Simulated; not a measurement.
# SiN+ (triplet): B2PLYP, RPA-PBE over a scan of the distance Si1–N2, cc-pVDZ

How well do these functionals follow the top wave-function level for SiN+ (triplet) over a scan of the distance Si1–N2?

Computed with an electronic-structure code, Gaussian basis. Level: cc-pVDZ, all electrons in the functionals, frozen cores in the correlation of double hybrids and RPA.

Plan: B2PLYP, RPA-PBE, at 1.417 Å; 1.636 Å; 1.785 Å; 2.006 Å; 2.177 Å; 2.506 Å; 2.851 Å; 3.251 Å; 3.979 Å; 4.918 Å; 6.183 Å.

1 further run of the same task is left out (for a known fault of the program). Runs told in other sessions of the task aren't counted.

## Step 1: What is computed

The geometry derives from a PBE0/def2-TZVP stationary point (not a proven minimum). One bond is set to the value named and the two fragments are kept rigid.

2 atoms, charge 1, spin multiplicity 3.

Atoms are counted from 1 here; the program's logs count them from 0.

Bond lengths: Si1–N2 1.785 Å.

No dispersion term is added.

The geometry shown and the zero of energy belong to the point 1.785 Å. The yardstick, FCI, and other wave-function levels (R restricted, U unrestricted, valence and pair active spaces) come from earlier runs.

## Step 2: B2PLYP, 1.417 Å

File in.yaml:

```yaml
crystal:
  periodic: [false, false, false]
  atoms:
    - {symbol: Si, position_ang: [0.000000, 0.000000, 0.000000]}
    - {symbol: N, position_ang: [0.000000, 0.000000, 1.417000]}
basis:
  gaussian: {orbitals: cc-pVDZ}
total_charge: 1
magnetization: {spin_polarized: true, initial_magnetization: 2}
hamiltonian: {xc: {name: B2PLYP}}
correlation: {electrons: outside_noble_gas}
```

Started as:

```console
dft run in.yaml --threads 1 --pin off --events-out ev --progress --plain --max-ram 4096MiB --backend cpu
```

What it wrote:

```text
Functional definition: B2PLYP
  name "B2PLYP"
  cite "Grimme, J. Chem. Phys. 124, 034108 (2006) doi:10.1063/1.2148954"
  cite "Becke, Phys. Rev. A 38, 3098 (1988) doi:10.1103/PhysRevA.38.3098"
  cite "Lee, Yang & Parr, Phys. Rev. B 37, 785 (1988) doi:10.1103/PhysRevB.37.785"
  parameter a = 0.53
  parameter c = 0.27
  exchange = (1 - a)*b88_x + a*exact_x
  correlation = (1 - c)*lyp_c + c*(mp2_os + mp2_ss)
321 factors; integrals over basis functions are off by at most 8.2e-4 eV
mean field evaluation 1: about -9332.2975 eV, gradient 4.9e1 eV
mean field evaluation 2: about -9332.4762 eV, gradient 4.9e1 eV
mean field evaluation 4: about -9344.9516 eV, gradient 6.6e0 eV
mean field evaluation 8: about -9345.7012 eV, gradient 4.0e-1 eV
mean field evaluation 16: about -9345.7440 eV, gradient 1.1e-3 eV
mean field evaluation 32: about -9345.5851 eV, gradient 1.1e0 eV
mean field evaluation 64: about -9341.5207 eV, gradient 2.7e1 eV
mean field -9345.74402173 eV, -343.4497580256 hartree, gradient 3.6e-7 eV, S^2 2.017836; 6 other end points of the search recorded, 0 dependent functions left out
6 core orbitals not correlated: weight in the atoms' cores, before any rotation towards them, 1.000 or more for the frozen orbitals, at most 0.000 for the correlated occupied ones
reference -9345.74411720 eV, -343.4497615341 hartree; 5, 3 occupied and 21, 23 virtual orbitals, 321 factors
second order -5.83220918 eV of doubles, -0.00000000 eV of singles
Total energy: -9347.31881368 eV, -343.5076305623 hartree
```

Wall time 1.5 s (1 thread of AMD EPYC 7R13, shared host).

From the report: ⟨S²⟩ of the determinant 2.018 (pure triplet: 2.00).

## Step 3: B2PLYP, 1.636 Å

Edit in.yaml of step 2 so:

```diff
@@ -4,3 +4,3 @@
     - {symbol: Si, position_ang: [0.000000, 0.000000, 0.000000]}
-    - {symbol: N, position_ang: [0.000000, 0.000000, 1.417000]}
+    - {symbol: N, position_ang: [0.000000, 0.000000, 1.636000]}
 basis:
```

Same command.

What it wrote (excerpt; [...] marks lines left out):

```text
Functional definition: B2PLYP
  name "B2PLYP"
  cite "Grimme, J. Chem. Phys. 124, 034108 (2006) doi:10.1063/1.2148954"
  cite "Becke, Phys. Rev. A 38, 3098 (1988) doi:10.1103/PhysRevA.38.3098"
  cite "Lee, Yang & Parr, Phys. Rev. B 37, 785 (1988) doi:10.1103/PhysRevB.37.785"
[...]
321 factors; integrals over basis functions are off by at most 6.9e-4 eV
[...]
mean field -9347.67382847 eV, -343.5206771153 hartree, gradient 2.5e-6 eV, S^2 2.039393; 8 other end points of the search recorded, 0 dependent functions left out
6 core orbitals not correlated: weight in the atoms' cores, before any rotation towards them, 1.000 or more for the frozen orbitals, at most 0.000 for the correlated occupied ones
reference -9347.67392313 eV, -343.5206805939 hartree; 5, 3 occupied and 21, 23 virtual orbitals, 321 factors
second order -5.18574450 eV of doubles, -0.00000000 eV of singles
Total energy: -9349.07407414 eV, -343.5721351947 hartree
```

Run time: 2.9 s. Hardware: 1 thread of AMD EPYC 7R13, shared host.

From the report: ⟨S²⟩ of the determinant 2.039 (pure triplet: 2.00).

## Step 4: B2PLYP, 1.785 Å

Edit in.yaml of step 3 so:

```diff
@@ -4,3 +4,3 @@
     - {symbol: Si, position_ang: [0.000000, 0.000000, 0.000000]}
-    - {symbol: N, position_ang: [0.000000, 0.000000, 1.636000]}
+    - {symbol: N, position_ang: [0.000000, 0.000000, 1.785400]}
 basis:
```

The command is unchanged.

What it wrote (excerpt; [...] marks lines left out):

```text
Functional definition: B2PLYP
  name "B2PLYP"
  cite "Grimme, J. Chem. Phys. 124, 034108 (2006) doi:10.1063/1.2148954"
  cite "Becke, Phys. Rev. A 38, 3098 (1988) doi:10.1103/PhysRevA.38.3098"
  cite "Lee, Yang & Parr, Phys. Rev. B 37, 785 (1988) doi:10.1103/PhysRevB.37.785"
[...]
321 factors; integrals over basis functions are off by at most 6.2e-4 eV
[...]
mean field -9348.04885118 eV, -343.5344589459 hartree, gradient 2.2e-6 eV, S^2 2.007084; 6 other end points of the search recorded, 0 dependent functions left out
6 core orbitals not correlated: weight in the atoms' cores, before any rotation towards them, 1.000 or more for the frozen orbitals, at most 0.000 for the correlated occupied ones
reference -9348.04894564 eV, -343.5344624172 hartree; 5, 3 occupied and 21, 23 virtual orbitals, 321 factors
second order -5.19537526 eV of doubles, -0.00000000 eV of singles
Total energy: -9349.45169696 eV, -343.5860125775 hartree
```

Wall time 2.2 s (1 thread of AMD EPYC 7R13, shared host).

From the report: ⟨S²⟩ of the determinant 2.007 (pure triplet: 2.00).

## Step 5: B2PLYP, 2.006 Å

Edit in.yaml of step 4 so:

```diff
@@ -4,3 +4,3 @@
     - {symbol: Si, position_ang: [0.000000, 0.000000, 0.000000]}
-    - {symbol: N, position_ang: [0.000000, 0.000000, 1.785400]}
+    - {symbol: N, position_ang: [0.000000, 0.000000, 2.006000]}
 basis:
```

Same command.

What it wrote (excerpt; [...] marks lines left out):

```text
Functional definition: B2PLYP
  name "B2PLYP"
  cite "Grimme, J. Chem. Phys. 124, 034108 (2006) doi:10.1063/1.2148954"
  cite "Becke, Phys. Rev. A 38, 3098 (1988) doi:10.1103/PhysRevA.38.3098"
  cite "Lee, Yang & Parr, Phys. Rev. B 37, 785 (1988) doi:10.1103/PhysRevB.37.785"
[...]
321 factors; integrals over basis functions are off by at most 8.5e-4 eV
[...]
mean field -9347.74981208 eV, -343.5234694616 hartree, gradient 9.6e-7 eV, S^2 2.017186; 5 other end points of the search recorded, 0 dependent functions left out
6 core orbitals not correlated: weight in the atoms' cores, before any rotation towards them, 1.000 or more for the frozen orbitals, at most 0.000 for the correlated occupied ones
reference -9347.74990735 eV, -343.5234729627 hartree; 5, 3 occupied and 21, 23 virtual orbitals, 321 factors
second order -5.44271808 eV of doubles, -0.00000000 eV of singles
Total energy: -9349.21944123 eV, -343.5774773368 hartree
```

Wall time 1.7 s (1 thread of AMD EPYC 7R13, shared host).

From the report: ⟨S²⟩ of the determinant 2.017 (pure triplet: 2.00).

From 1.785 Å: +5.4 kcal/mol.

## Step 6: B2PLYP, 2.177 Å

Edit in.yaml of step 5 so:

```diff
@@ -4,3 +4,3 @@
     - {symbol: Si, position_ang: [0.000000, 0.000000, 0.000000]}
-    - {symbol: N, position_ang: [0.000000, 0.000000, 2.006000]}
+    - {symbol: N, position_ang: [0.000000, 0.000000, 2.177000]}
 basis:
```

Launched as before.

What it wrote (excerpt; [...] marks lines left out):

```text
Functional definition: B2PLYP
  name "B2PLYP"
  cite "Grimme, J. Chem. Phys. 124, 034108 (2006) doi:10.1063/1.2148954"
  cite "Becke, Phys. Rev. A 38, 3098 (1988) doi:10.1103/PhysRevA.38.3098"
  cite "Lee, Yang & Parr, Phys. Rev. B 37, 785 (1988) doi:10.1103/PhysRevB.37.785"
[...]
321 factors; integrals over basis functions are off by at most 7.7e-4 eV
[...]
mean field -9347.27490660 eV, -343.5060170072 hartree, gradient 4.2e-6 eV, S^2 2.076623; 6 other end points of the search recorded, 0 dependent functions left out
6 core orbitals not correlated: weight in the atoms' cores, before any rotation towards them, 1.000 or more for the frozen orbitals, at most 0.000 for the correlated occupied ones
reference -9347.27500408 eV, -343.5060205894 hartree; 5, 3 occupied and 21, 23 virtual orbitals, 321 factors
second order -5.42586880 eV of doubles, -0.00000000 eV of singles
Total energy: -9348.73998866 eV, -343.5598577796 hartree
```

Wall time 2.3 s (1 thread of AMD EPYC 7R13, shared host).

From the report: ⟨S²⟩ of the determinant 2.077 (pure triplet: 2.00).

From 1.785 Å: +16.4 kcal/mol.

## Step 7: B2PLYP, 2.506 Å

Edit in.yaml of step 6 so:

```diff
@@ -4,3 +4,3 @@
     - {symbol: Si, position_ang: [0.000000, 0.000000, 0.000000]}
-    - {symbol: N, position_ang: [0.000000, 0.000000, 2.177000]}
+    - {symbol: N, position_ang: [0.000000, 0.000000, 2.506000]}
 basis:
```

Same command.

What it wrote (excerpt; [...] marks lines left out):

```text
Functional definition: B2PLYP
  name "B2PLYP"
  cite "Grimme, J. Chem. Phys. 124, 034108 (2006) doi:10.1063/1.2148954"
  cite "Becke, Phys. Rev. A 38, 3098 (1988) doi:10.1103/PhysRevA.38.3098"
  cite "Lee, Yang & Parr, Phys. Rev. B 37, 785 (1988) doi:10.1103/PhysRevB.37.785"
[...]
321 factors; integrals over basis functions are off by at most 6.3e-4 eV
[...]
mean field -9346.66269901 eV, -343.4835187929 hartree, gradient 6.5e-8 eV, S^2 2.659061; 7 other end points of the search recorded, 0 dependent functions left out
6 core orbitals not correlated: weight in the atoms' cores, before any rotation towards them, 1.000 or more for the frozen orbitals, at most 0.000 for the correlated occupied ones
reference -9346.66279839 eV, -343.4835224454 hartree; 5, 3 occupied and 21, 23 virtual orbitals, 321 factors
second order -4.22848832 eV of doubles, -0.00000000 eV of singles
Total energy: -9347.80449024 eV, -343.5254788469 hartree
```

It took 3.3 s on 1 thread of AMD EPYC 7R13, shared host.

From the report: ⟨S²⟩ of the determinant 2.659 (pure triplet: 2.00). The determinant of B2PLYP (⟨S²⟩ 2.66) is far from a pure spin state, so its energy mixes those of several spin states; that is harmless only where they are near-degenerate.

From 1.785 Å: +38.0 kcal/mol.

## Step 8: B2PLYP, 2.851 Å

Edit in.yaml of step 7 so:

```diff
@@ -4,3 +4,3 @@
     - {symbol: Si, position_ang: [0.000000, 0.000000, 0.000000]}
-    - {symbol: N, position_ang: [0.000000, 0.000000, 2.506000]}
+    - {symbol: N, position_ang: [0.000000, 0.000000, 2.851000]}
 basis:
```

Launched as before.

What it wrote (excerpt; [...] marks lines left out):

```text
Functional definition: B2PLYP
  name "B2PLYP"
  cite "Grimme, J. Chem. Phys. 124, 034108 (2006) doi:10.1063/1.2148954"
  cite "Becke, Phys. Rev. A 38, 3098 (1988) doi:10.1103/PhysRevA.38.3098"
  cite "Lee, Yang & Parr, Phys. Rev. B 37, 785 (1988) doi:10.1103/PhysRevB.37.785"
[...]
321 factors; integrals over basis functions are off by at most 7.1e-4 eV
[...]
mean field -9346.51123771 eV, -343.4779526928 hartree, gradient 4.4e-6 eV, S^2 2.998838; 5 other end points of the search recorded, 0 dependent functions left out
6 core orbitals not correlated: weight in the atoms' cores, before any rotation towards them, 1.000 or more for the frozen orbitals, at most 0.000 for the correlated occupied ones
reference -9346.51133870 eV, -343.4779564044 hartree; 5, 3 occupied and 21, 23 virtual orbitals, 321 factors
second order -3.65664378 eV of doubles, -0.00000000 eV of singles
Total energy: -9347.49863252 eV, -343.5142387831 hartree
```

Run time: 2.3 s. Hardware: 1 thread of AMD EPYC 7R13, shared host.

From the report: ⟨S²⟩ of the determinant 2.999 (pure triplet: 2.00). The determinant of B2PLYP (⟨S²⟩ 3.00) is far from a pure spin state, so its energy mixes those of several spin states; that is harmless only where they are near-degenerate.

From 1.785 Å: +45.0 kcal/mol.

## Step 9: B2PLYP, 3.251 Å

Edit in.yaml of step 8 so:

```diff
@@ -4,3 +4,3 @@
     - {symbol: Si, position_ang: [0.000000, 0.000000, 0.000000]}
-    - {symbol: N, position_ang: [0.000000, 0.000000, 2.851000]}
+    - {symbol: N, position_ang: [0.000000, 0.000000, 3.251000]}
 basis:
```

Same command.

What it wrote (excerpt; [...] marks lines left out):

```text
Functional definition: B2PLYP
  name "B2PLYP"
  cite "Grimme, J. Chem. Phys. 124, 034108 (2006) doi:10.1063/1.2148954"
  cite "Becke, Phys. Rev. A 38, 3098 (1988) doi:10.1103/PhysRevA.38.3098"
  cite "Lee, Yang & Parr, Phys. Rev. B 37, 785 (1988) doi:10.1103/PhysRevB.37.785"
[...]
321 factors; integrals over basis functions are off by at most 7.4e-4 eV
[...]
mean field -9346.41292176 eV, -343.4743396486 hartree, gradient 9.6e-9 eV, S^2 3.006647; 5 other end points of the search recorded, 0 dependent functions left out
6 core orbitals not correlated: weight in the atoms' cores, before any rotation towards them, 1.000 or more for the frozen orbitals, at most 0.000 for the correlated occupied ones
reference -9346.41302590 eV, -343.4743434754 hartree; 5, 3 occupied and 21, 23 virtual orbitals, 321 factors
second order -3.58728528 eV of doubles, -0.00000000 eV of singles
Total energy: -9347.38159292 eV, -343.5099376571 hartree
```

Wall time 2.9 s (1 thread of AMD EPYC 7R13, shared host).

From the report: ⟨S²⟩ of the determinant 3.007 (pure triplet: 2.00). The determinant of B2PLYP (⟨S²⟩ 3.01) is far from a pure spin state, so its energy mixes those of several spin states; that is harmless only where they are near-degenerate.

From 1.785 Å: +47.7 kcal/mol.

## Step 10: B2PLYP, 3.979 Å

Edit in.yaml of step 9 so:

```diff
@@ -4,3 +4,3 @@
     - {symbol: Si, position_ang: [0.000000, 0.000000, 0.000000]}
-    - {symbol: N, position_ang: [0.000000, 0.000000, 3.251000]}
+    - {symbol: N, position_ang: [0.000000, 0.000000, 3.979000]}
 basis:
```

The command is unchanged.

What it wrote (excerpt; [...] marks lines left out):

```text
Functional definition: B2PLYP
  name "B2PLYP"
  cite "Grimme, J. Chem. Phys. 124, 034108 (2006) doi:10.1063/1.2148954"
  cite "Becke, Phys. Rev. A 38, 3098 (1988) doi:10.1103/PhysRevA.38.3098"
  cite "Lee, Yang & Parr, Phys. Rev. B 37, 785 (1988) doi:10.1103/PhysRevB.37.785"
[...]
324 factors; integrals over basis functions are off by at most 9.5e-5 eV
[...]
mean field -9346.31503998 eV, -343.4707425595 hartree, gradient 2.0e-6 eV, S^2 3.008859; 4 other end points of the search recorded, 0 dependent functions left out
6 core orbitals not correlated: weight in the atoms' cores, before any rotation towards them, 1.000 or more for the frozen orbitals, at most 0.000 for the correlated occupied ones
reference -9346.31515464 eV, -343.4707467730 hartree; 5, 3 occupied and 21, 23 virtual orbitals, 324 factors
second order -3.53655071 eV of doubles, -0.00000000 eV of singles
Total energy: -9347.27002333 eV, -343.5058375503 hartree
```

Run time: 2.6 s. Hardware: 1 thread of AMD EPYC 7R13, shared host.

From the report: ⟨S²⟩ of the determinant 3.009 (pure triplet: 2.00). The determinant of B2PLYP (⟨S²⟩ 3.01) is far from a pure spin state, so its energy mixes those of several spin states; that is harmless only where they are near-degenerate.

From 1.785 Å: +50.3 kcal/mol.

## Step 11: B2PLYP, 4.918 Å

Edit in.yaml of step 10 so:

```diff
@@ -4,3 +4,3 @@
     - {symbol: Si, position_ang: [0.000000, 0.000000, 0.000000]}
-    - {symbol: N, position_ang: [0.000000, 0.000000, 3.979000]}
+    - {symbol: N, position_ang: [0.000000, 0.000000, 4.918000]}
 basis:
```

The command is unchanged.

What it wrote (excerpt; [...] marks lines left out):

```text
Functional definition: B2PLYP
  name "B2PLYP"
  cite "Grimme, J. Chem. Phys. 124, 034108 (2006) doi:10.1063/1.2148954"
  cite "Becke, Phys. Rev. A 38, 3098 (1988) doi:10.1103/PhysRevA.38.3098"
  cite "Lee, Yang & Parr, Phys. Rev. B 37, 785 (1988) doi:10.1103/PhysRevB.37.785"
[...]
321 factors; integrals over basis functions are off by at most 2.9e-4 eV
[...]
mean field -9346.27594307 eV, -343.4693057746 hartree, gradient 7.8e-6 eV, S^2 3.008974; 4 other end points of the search recorded, 0 dependent functions left out
6 core orbitals not correlated: weight in the atoms' cores, before any rotation towards them, 1.000 or more for the frozen orbitals, at most 0.000 for the correlated occupied ones
reference -9346.27606439 eV, -343.4693102328 hartree; 5, 3 occupied and 21, 23 virtual orbitals, 321 factors
second order -3.52067764 eV of doubles, -0.00000000 eV of singles
Total energy: -9347.22664735 eV, -343.5042435123 hartree
```

Run time: 2.7 s. Hardware: 1 thread of AMD EPYC 7R13, shared host.

From the report: ⟨S²⟩ of the determinant 3.009 (pure triplet: 2.00). The determinant of B2PLYP (⟨S²⟩ 3.01) is far from a pure spin state, so its energy mixes those of several spin states; that is harmless only where they are near-degenerate.

From 1.785 Å: +51.3 kcal/mol.

## Step 12: B2PLYP, 6.183 Å

Edit in.yaml of step 11 so:

```diff
@@ -4,3 +4,3 @@
     - {symbol: Si, position_ang: [0.000000, 0.000000, 0.000000]}
-    - {symbol: N, position_ang: [0.000000, 0.000000, 4.918000]}
+    - {symbol: N, position_ang: [0.000000, 0.000000, 6.183000]}
 basis:
```

Launched as before.

What it wrote (excerpt; [...] marks lines left out):

```text
Functional definition: B2PLYP
  name "B2PLYP"
  cite "Grimme, J. Chem. Phys. 124, 034108 (2006) doi:10.1063/1.2148954"
  cite "Becke, Phys. Rev. A 38, 3098 (1988) doi:10.1103/PhysRevA.38.3098"
  cite "Lee, Yang & Parr, Phys. Rev. B 37, 785 (1988) doi:10.1103/PhysRevB.37.785"
[...]
321 factors; integrals over basis functions are off by at most 9.6e-5 eV
[...]
mean field -9346.26761174 eV, -343.4689996037 hartree, gradient 5.4e-6 eV, S^2 3.008971; 5 other end points of the search recorded, 0 dependent functions left out
6 core orbitals not correlated: weight in the atoms' cores, before any rotation towards them, 1.000 or more for the frozen orbitals, at most 0.000 for the correlated occupied ones
reference -9346.26774054 eV, -343.4690043370 hartree; 5, 3 occupied and 21, 23 virtual orbitals, 321 factors
second order -3.51853331 eV of doubles, -0.00000000 eV of singles
Total energy: -9347.21774453 eV, -343.5039163398 hartree
```

Wall time 2.8 s (1 thread of AMD EPYC 7R13, shared host).

From the report: ⟨S²⟩ of the determinant 3.009 (pure triplet: 2.00). The determinant of B2PLYP (⟨S²⟩ 3.01) is far from a pure spin state, so its energy mixes those of several spin states; that is harmless only where they are near-degenerate.

From 1.785 Å: +51.5 kcal/mol.

## Step 13: RPA-PBE, 1.417 Å

File in.yaml:

```yaml
crystal:
  periodic: [false, false, false]
  atoms:
    - {symbol: Si, position_ang: [0.000000, 0.000000, 0.000000]}
    - {symbol: N, position_ang: [0.000000, 0.000000, 1.417000]}
basis:
  gaussian: {orbitals: cc-pVDZ}
total_charge: 1
magnetization: {spin_polarized: true, initial_magnetization: 2}
hamiltonian: {xc: {name: PBE}}
correlation: {method: rpa, electrons: outside_noble_gas}
```

The command is unchanged.

What it wrote (excerpt; [...] marks lines left out):

```text
Functional definition: PBE
  name "PBE"
  cite "Perdew, Burke & Ernzerhof, Phys. Rev. Lett. 77, 3865 (1996) doi:10.1103/PhysRevLett.77.3865"
  parent pbe
[...]
321 factors; integrals over basis functions are off by at most 8.2e-4 eV
[...]
mean field -9346.20958517 eV, -343.4668671665 hartree, gradient 6.8e-6 eV, S^2 2.004749; 6 other end points of the search recorded, 0 dependent functions left out
6 core orbitals not correlated: weight in the atoms' cores, before any rotation towards them, 1.000 or more for the frozen orbitals, at most 0.000 for the correlated occupied ones
reference -9329.59916021 eV, -342.8564453082 hartree; 5, 3 occupied and 21, 23 virtual orbitals, 321 factors
Total energy: -9338.42087846 eV, -343.1806374744 hartree
```

Run time: 1.3 s. Hardware: 1 thread of AMD EPYC 7R13, shared host.

From the report: ⟨S²⟩ of the determinant 2.005 (pure triplet: 2.00).

## Step 14: RPA-PBE, 1.636 Å

Edit in.yaml of step 13 so:

```diff
@@ -4,3 +4,3 @@
     - {symbol: Si, position_ang: [0.000000, 0.000000, 0.000000]}
-    - {symbol: N, position_ang: [0.000000, 0.000000, 1.417000]}
+    - {symbol: N, position_ang: [0.000000, 0.000000, 1.636000]}
 basis:
```

Same command.

What it wrote (excerpt; [...] marks lines left out):

```text
Functional definition: PBE
  name "PBE"
  cite "Perdew, Burke & Ernzerhof, Phys. Rev. Lett. 77, 3865 (1996) doi:10.1103/PhysRevLett.77.3865"
  parent pbe
[...]
321 factors; integrals over basis functions are off by at most 6.9e-4 eV
[...]
mean field -9348.11362409 eV, -343.5368393061 hartree, gradient 1.1e-6 eV, S^2 2.011652; 7 other end points of the search recorded, 0 dependent functions left out
6 core orbitals not correlated: weight in the atoms' cores, before any rotation towards them, 1.000 or more for the frozen orbitals, at most 0.000 for the correlated occupied ones
reference -9331.35553997 eV, -342.9209910739 hartree; 5, 3 occupied and 21, 23 virtual orbitals, 321 factors
Total energy: -9340.43582811 eV, -343.2546855082 hartree
```

Run time: 1.6 s. Hardware: 1 thread of AMD EPYC 7R13, shared host.

From the report: ⟨S²⟩ of the determinant 2.012 (pure triplet: 2.00).

## Step 15: RPA-PBE, 1.785 Å

Edit in.yaml of step 14 so:

```diff
@@ -4,3 +4,3 @@
     - {symbol: Si, position_ang: [0.000000, 0.000000, 0.000000]}
-    - {symbol: N, position_ang: [0.000000, 0.000000, 1.636000]}
+    - {symbol: N, position_ang: [0.000000, 0.000000, 1.785400]}
 basis:
```

Launched as before.

What it wrote (excerpt; [...] marks lines left out):

```text
Functional definition: PBE
  name "PBE"
  cite "Perdew, Burke & Ernzerhof, Phys. Rev. Lett. 77, 3865 (1996) doi:10.1103/PhysRevLett.77.3865"
  parent pbe
[...]
321 factors; integrals over basis functions are off by at most 6.2e-4 eV
[...]
mean field -9348.19620106 eV, -343.5398739541 hartree, gradient 2.8e-6 eV, S^2 2.008647; 8 other end points of the search recorded, 0 dependent functions left out
6 core orbitals not correlated: weight in the atoms' cores, before any rotation towards them, 1.000 or more for the frozen orbitals, at most 0.000 for the correlated occupied ones
reference -9332.36678123 eV, -342.9581535046 hartree; 5, 3 occupied and 21, 23 virtual orbitals, 321 factors
Total energy: -9340.73864660 eV, -343.2658138824 hartree
```

It took 3 s on 1 thread of AMD EPYC 7R13, shared host.

From the report: ⟨S²⟩ of the determinant 2.009 (pure triplet: 2.00).

[end of part 1 of 2]
